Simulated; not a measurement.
Results of r²SCAN (PAW) for B20 (FeSi-type) RuSi.

Run with plane-wave cutoff 560 eV, 8×8×8 k mesh, Fermi–Dirac smearing 0.01 eV, no spin polarisation, scalar-relativistic PAW data made under PBE.

Cell (relaxed at this level):

```cif
data_Ru4Si4
_chemical_formula_sum 'Si4 Ru4'
_space_group_name_H-M_alt 'P 1'
_space_group_IT_number 1
_cell_length_a 4.70486
_cell_length_b 4.70486
_cell_length_c 4.70486
_cell_angle_alpha 90.000
_cell_angle_beta 90.000
_cell_angle_gamma 90.000
loop_
_space_group_symop_operation_xyz
  'x, y, z'
loop_
_atom_site_label
_atom_site_type_symbol
_atom_site_fract_x
_atom_site_fract_y
_atom_site_fract_z
_atom_site_occupancy
Si1 Si 0.16244 0.33756 0.66244 1
Si2 Si 0.66244 0.16244 0.33756 1
Si3 Si 0.83756 0.83756 0.83756 1
Si4 Si 0.33756 0.66244 0.16244 1
Ru1 Ru 0.87061 0.62939 0.37061 1
Ru2 Ru 0.37061 0.87061 0.62939 1
Ru3 Ru 0.12939 0.12939 0.12939 1
Ru4 Ru 0.62939 0.37061 0.87061 1
```

Question: Estimate the band gap, smallest direct gap on the k points sampled and direct gap at Γ that the calculation returns.

Answer: 
* **band gap**: 0.29 eV
* **smallest direct gap on the k points sampled**: 0.40 eV
* **direct gap at Γ**: 1.54 eV

Measured, for comparison: band gap 0.28 ± 0.03 eV (temperature not stated, not corrected to a static lattice, resistivity; middle of the range; as tabulated in Tomczak (2018), arXiv:1802.07220).

Spin–orbit coupling is not included.

Computed values are for the static lattice.

Cost on a shared machine: roughly 5 core-minutes.
